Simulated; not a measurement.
Antifluorite Mg2Si, treated with r²SCAN (PAW).

Run with plane-wave cutoff 560 eV, 10×10×10 k mesh, Fermi–Dirac smearing 0.01 eV, scalar-relativistic PAW data made under PBE.

Equation-of-state points:

```
V (Å³/atom)  E − E_lowest (meV/atom)  P (GPa)
-----------  -----------------------  -------
19.942                         15.38     4.07
20.366                          6.61     2.58
20.791                          1.60     1.23
21.215                          0.00     0.00
21.639                          1.48    -1.10
22.064                          5.76    -2.11
22.488                         12.56    -3.02
```

Task: Estimate the bulk modulus from the pressures at 20.791 and 21.639 Å³/atom, and compare it with a fit to all energies.

Result: B = −V dP/dV. Between V = 20.791 and 21.639 Å³/atom, dP/dV = (-1.10 − (1.23))/(21.639 − 20.791) = -2.75 GPa per Å³/atom; at the midpoint 21.215 Å³/atom this gives B ≈ 58.3 GPa. The third-order Birch–Murnaghan fit gives V0 = 21.216 Å³/atom, B0 = 58.1 GPa, B′ = 4.0, which lies within 1 % of that estimate.

Measured, for comparison: bulk modulus 55 GPa (temperature not stated, no zero-point or thermal correction, sources range from 47.0 to 55.0; as tabulated in Råsander and Moram (2015), arXiv:1505.02379). Computed less measured: bulk modulus +6 % (against room or unstated temperature, where such soft solids are markedly softer). A static lattice is as a rule a little smaller and stiffer than an uncorrected measurement, which can account for part of this in the bulk modulus.

Static lattice: no zero-point or thermal effects.

The result took around 60 core-seconds (rough).

The program is an electronic-structure code.
